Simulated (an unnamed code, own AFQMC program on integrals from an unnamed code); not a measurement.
# CH₃Al (singlet): quantum Monte Carlo beside coupled cluster at scale of all distances = 1.313, cc-pVDZ, part 2 of 2

unnamed code, Gaussian basis, and an in-house AFQMC program on its integrals; all values are calculated; cc-pVDZ, frozen cores. The steps go on from the part before.

## (13) CCSD(T) on UHF

in.yaml reads:

```yaml
crystal:
  periodic: [false, false, false]
  atoms:
    - {symbol: Al, position_ang: [-0.030065, 0.000000, 0.768037]}
    - {symbol: C, position_ang: [0.059159, -0.000001, -1.570017]}
    - {symbol: H, position_ang: [0.210892, 0.000002, 2.818961]}
    - {symbol: H, position_ang: [-0.055510, 1.198122, -2.335037]}
    - {symbol: H, position_ang: [-0.055510, -1.198124, -2.335035]}
basis:
  gaussian: {orbitals: cc-pVDZ}
magnetization: {spin_polarized: true, initial_magnetization: 0}
correlation: {method: ccsd_t, electrons: outside_noble_gas, hamiltonian_folder: ham}
```

Run with:

```
> dft run in.yaml --threads 1 --pin off --events-out ev --progress --plain --max-ram 1382MiB
```

What it wrote, cut to the lines that bear on the results:

```text
Functional definition: HF
  name "HF"
  cite "Fock, Z. Phys. 61, 126 (1930) doi:10.1007/BF01340294"
  parent pbe
[...]
445 factors; integrals over basis functions are off by at most 1.2e-3 eV
[...]
mean field -7654.07446040 eV, -281.2820483018 hartree, gradient 6.1e-6 eV, S^2 1.125234; 17 other end points of the search recorded, 0 dependent functions left out
determinant -7654.07446040 eV, -281.2820483018 hartree, with singles and doubles -7659.99728707 eV, -281.4997081674 hartree
determinant -7653.12282631 eV, -281.2470763938 hartree, with singles and doubles -7659.30093785 eV, -281.4741178053 hartree
determinant -7653.09414596 eV, -281.2460224105 hartree, with singles and doubles -7659.03311036 eV, -281.4642753265 hartree
determinant -7653.06243843 eV, -281.2448571804 hartree, with singles and doubles -7659.01682376 eV, -281.4636768052 hartree
determinant -7651.02294023 eV, -281.1699070039 hartree, with singles and doubles -7656.73866689 eV, -281.3799560842 hartree
determinant -7652.44174949 eV, -281.2220472826 hartree, with singles and doubles -7659.78653769 eV, -281.4919632702 hartree
determinant -7650.81676491 eV, -281.1623302005 hartree, with singles and doubles -7657.41119811 eV, -281.4046711508 hartree
6 core orbitals not correlated: weight in the atoms' cores, before any rotation towards them, 1.000 or more for the frozen orbitals, at most 0.000 for the correlated occupied ones
reference -7654.07446040 eV, -281.2820483018 hartree; 5, 5 occupied and 36, 36 virtual orbitals, 445 factors
second order -4.70206026 eV of doubles, -0.00000000 eV of singles
cycle   1  -5.92448300 eV  change   -1.7e-3 eV  update   6.5e-3
[...]
cycle  17  -5.94163343 eV  change    1.2e-5 eV  update   7.8e-6
perturbative correction -0.24025199 eV, -0.0088290978 hartree
Total energy: -7660.25634582 eV, -281.5092284006 hartree
```

Wall time 4 s (1 thread of Intel Xeon 6975P-C (Granite Rapids), shared host).

From the report: ⟨S²⟩ of the determinant 1.125 (pure singlet: 0.00); correlation -6.1819 eV; T1 0.051; largest double amplitude 0.09. The determinant is far from a pure spin state, so its energy mixes those of several spin states (harmless only where they are near-degenerate, as at dissociation).

This run also writes the integrals to the folder ham.

## (14) CCSDT(Q) on UHF

in.yaml: that of step 13 with these lines changed.

```diff
@@ -11,2 +11,2 @@
 magnetization: {spin_polarized: true, initial_magnetization: 0}
-correlation: {method: ccsd_t, electrons: outside_noble_gas, hamiltonian_folder: ham}
+correlation: {method: ccsdt_q, electrons: outside_noble_gas}
```

Same command.

What it wrote, cut to the lines that bear on the results:

```text
Functional definition: HF
  name "HF"
  cite "Fock, Z. Phys. 61, 126 (1930) doi:10.1007/BF01340294"
  parent pbe
[...]
878 factors; integrals over basis functions are off by at most 1.7e-7 eV
[...]
mean field -7654.07448299 eV, -281.2820491318 hartree, gradient 2.8e-6 eV, S^2 1.125235; 17 other end points of the search recorded, 0 dependent functions left out
determinant -7654.07448299 eV, -281.2820491318 hartree, with singles and doubles -7659.99731289 eV, -281.4997091161 hartree
determinant -7653.12285267 eV, -281.2470773627 hartree, with singles and doubles -7659.30095923 eV, -281.4741185910 hartree
determinant -7653.09417069 eV, -281.2460233195 hartree, with singles and doubles -7659.03312598 eV, -281.4642759006 hartree
determinant -7653.06246479 eV, -281.2448581489 hartree, with singles and doubles -7659.01683820 eV, -281.4636773360 hartree
determinant -7651.02297079 eV, -281.1699081270 hartree, with singles and doubles -7656.73869709 eV, -281.3799571943 hartree
determinant -7652.44176496 eV, -281.2220478510 hartree, with singles and doubles -7659.78656167 eV, -281.4919641514 hartree
determinant -7650.81678369 eV, -281.1623308909 hartree, with singles and doubles -7657.41122750 eV, -281.4046722307 hartree
6 core orbitals not correlated: weight in the atoms' cores, before any rotation towards them, 1.000 or more for the frozen orbitals, at most 0.000 for the correlated occupied ones
reference -7654.07448299 eV, -281.2820491318 hartree; 5, 5 occupied and 36, 36 virtual orbitals, 878 factors
second order -4.70209734 eV of doubles, -0.00000000 eV of singles
cycle   1  -5.35460103 eV  change   -6.5e-1 eV  update   1.0e-1
[...]
cycle  50  -6.28343575 eV  change   -2.9e-7 eV  update   4.1e-7
perturbative correction -0.03427783 eV, -0.0012596869 hartree
Total energy: -7660.39219657 eV, -281.5142208235 hartree
```

It took 27 s on 1 thread of Intel Xeon 6975P-C (Granite Rapids), shared host; peak memory 0.37 GiB.

From the report: ⟨S²⟩ of the determinant 1.125 (pure singlet: 0.00); correlation -6.3177 eV; T1 0.083; largest double amplitude 0.14. The determinant is far from a pure spin state, so its energy mixes those of several spin states (harmless only where they are near-degenerate, as at dissociation).

## (15) Phaseless AFQMC, single-determinant trial on UHF

It reads the integrals that the CCSD(T) run on this determinant wrote.

Run with:

```
> afqmc ham --method phaseless --trial hf --walkers 120 --populations 1 --least-time 40 --time-step 0.005 --steps-per-block 20 --equilibration-blocks 160 --max-blocks 600 --target-error 0.00228 --factor-cut 1e-05 --start spin_pure --seed 6067 --taylor-order 6
```

What it wrote:

```text
orbitals 41  electrons 5 5  factors 297 of 445
reference energy -281.28204830 Eh
CCSD correlation -0.21835161 Eh in 23 cycles, weight of the determinant in the CISD state 0.8034
energy of the start -281.287324 Eh
 block  time / (1/Eh)  mean weight  energy / Eh
     1     0.100  1.0006  -281.326679
     2     0.200  1.0022  -281.363977
     3     0.300  0.9999  -281.385817
     4     0.400  1.0026  -281.405753
     5     0.500  1.0003  -281.413690
     6     0.600  1.0002  -281.428583
     7     0.700  1.0015  -281.439043
     8     0.800  1.0009  -281.445632
     9     0.900  0.9994  -281.455988
    10     1.000  1.0015  -281.462975
    16     1.600  0.9983  -281.499906
    31     3.100  1.0022  -281.488043
    46     4.600  0.9977  -281.468085
    61     6.100  1.0001  -281.471471
    76     7.600  1.0010  -281.525791
    91     9.100  1.0000  -281.532090
   106    10.600  1.0026  -281.550234
   121    12.100  0.9997  -281.486507
   136    13.600  1.0023  -281.501592
   151    15.100  0.9999  -281.531885
   166    16.600  1.0000  -281.507186
   181    18.100  1.0003  -281.505708
   196    19.600  1.0003  -281.531578
   211    21.100  1.0011  -281.532220
   226    22.600  1.0002  -281.543043
   241    24.100  0.9989  -281.522738
   256    25.600  0.9998  -281.514580
   271    27.100  1.0007  -281.465808
   286    28.600  1.0005  -281.512981
   301    30.100  1.0029  -281.497923
   316    31.600  1.0011  -281.535239
   331    33.100  0.9979  -281.490608
   346    34.600  0.9990  -281.528364
   361    36.100  1.0000  -281.535237
   376    37.600  0.9958  -281.489031
   391    39.100  0.9993  -281.489569
   406    40.600  1.0003  -281.491917
   421    42.100  0.9980  -281.496352
   436    43.600  0.9982  -281.541555
   451    45.100  1.0004  -281.483800
   466    46.600  1.0004  -281.507613
   481    48.100  1.0004  -281.538007
   496    49.600  1.0014  -281.489670
   511    51.100  1.0001  -281.493384
   526    52.600  1.0023  -281.504151
   541    54.100  0.9987  -281.476404
   556    55.600  1.0029  -281.493230
   571    57.100  1.0010  -281.492864
   586    58.600  0.9994  -281.493601
blocks merged  error / Eh  count
     1  0.000846  440
     2  0.001128  220
     4  0.001483  110
     8  0.001954  55
    16  0.002217  27
    32  0.002791  13
energy -281.505214 +/- 0.002217 Eh
```

Energy -7660.1471 ± 0.0603 eV. Caveats: constraint bias not in the error. The error still grows with block length (0.0532 to 0.0759 eV), so the bar may be too small.

## (16) All levels side by side

On the RHF determinant, counted from CCSDT(Q) (a yardstick, not exact):

| level | energy (eV) | from CCSDT(Q) (kJ/mol) | statistical error (kJ/mol) |
| --- | --- | --- | --- |
| HF | -7652.4417 | +769.9 |  |
| MP2 | -7658.5567 | +179.9 |  |
| CCSD | -7659.7931 | +60.6 |  |
| CCSD(T) | -7660.3283 | +8.9 |  |
| CCSDT(Q) | -7660.4208 | 0.0 |  |
| Phaseless AFQMC, CISD trial, step 0.005, 60 walkers | -7660.2687 | +14.7 | 3.9 |
| Phaseless AFQMC, single-determinant trial, step 0.005, 120 walkers | -7660.2322 | +18.2 | 8.0 |

On the UHF determinant, counted from CCSDT(Q) (a yardstick, not exact):

| level | energy (eV) | from CCSDT(Q) (kJ/mol) | statistical error (kJ/mol) |
| --- | --- | --- | --- |
| HF | -7654.0745 | +609.6 |  |
| MP2 | -7658.7765 | +155.9 |  |
| CCSD | -7660.0161 | +36.3 |  |
| CCSD(T) | -7660.2563 | +13.1 |  |
| CCSDT(Q) | -7660.3922 | 0.0 |  |
| Phaseless AFQMC, single-determinant trial, step 0.005, 120 walkers | -7660.1471 | +23.6 | 5.8 |

The functionals' totals stand on their own zeros and serve differences with other points: PBE -7670.630 eV; r2SCAN -7674.311 eV; PBE0 -7671.120 eV; B3LYP -7676.447 eV; wB97M-V -7674.215 eV; B2PLYP -7670.940 eV.

## (17) What came out

What follows sums up all 2 parts.

| quantity | value |
| --- | --- |
| CCSD(T) on RHF from CCSDT(Q) | +8.9 kJ/mol |
| Phaseless AFQMC, CISD trial on RHF from CCSDT(Q) | +14.7 ± 3.9 kJ/mol |
| Phaseless AFQMC, single-determinant trial on RHF from CCSDT(Q) | +18.2 ± 8.0 kJ/mol |
| CCSD(T) on UHF from CCSDT(Q) | +13.1 kJ/mol |
| Phaseless AFQMC, single-determinant trial on UHF from CCSDT(Q) | +23.6 ± 5.8 kJ/mol |

What this shows: On RHF the phaseless walk with the CISD trial lies +14.7 kJ/mol from CCSDT(Q), 4 times its error bar. Error bars are statistical and leave out the constraint, the time step and what remains of the start.
